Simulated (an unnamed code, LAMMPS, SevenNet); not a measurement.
# Ladder of methods for the surface energy (computed: mean of the (100), (110) and (111) faces) of bcc Fe

Reference value: 2.42 J/m² (measured, temperature not stated, averaged over many facets (from liquid surface tension), sources range from 2.41 to 2.48; as tabulated in Bhattarai et al. (2019), arXiv:1904.00263).

```
level (code)                         value (J/m²)  difference (%)
-----------------------------------  ------------  --------------
Lennard-Jones jacobson2022 (LAMMPS)          4.66             +93
MEAM library.meam-Fe (LAMMPS)                1.82             -25
SevenNet-0 (SevenNet)                        1.71             -29
PBE (unnamed code)                                 2.62            +8.3
```

Leaving aside Lennard-Jones jacobson2022, which is fitted only to the lattice constant and cohesive energy and may not hold the bcc lattice by itself: Nearest, and too close to rank with a margin of 10.0 % (twice that across the reference) picked here for doubts on the reference and the settings, and for temperature and zero-point motion: PBE (+8.3 %), MEAM library.meam-Fe (-25 %). SevenNet-0 (-29 %) lies farther off than PBE, but too close to the MEAM potential to rank against it. Of these only PBE lands within 20 %.

Computed faces are unreconstructed. Lennard-Jones jacobson2022: pair potentials favour close packing, so symmetry can be all that holds this lattice. Each level is taken at its own relaxed cell. The unnamed code's density-functional and Hartree–Fock values are scalar-relativistic unless marked +SOC, with PAW data made under PBE.

Empirical potentials (Lennard-Jones jacobson2022, MEAM library.meam-Fe) are fitted to chosen data, which need not cover the solid at hand: agreement can be built in, and what lay outside the fit can be far off. Machine-learned potentials (SevenNet-0) are trained on DFT data, which may include these solids.

Differences are worked out from the printed values.

The unnamed code is a program for electronic structure.
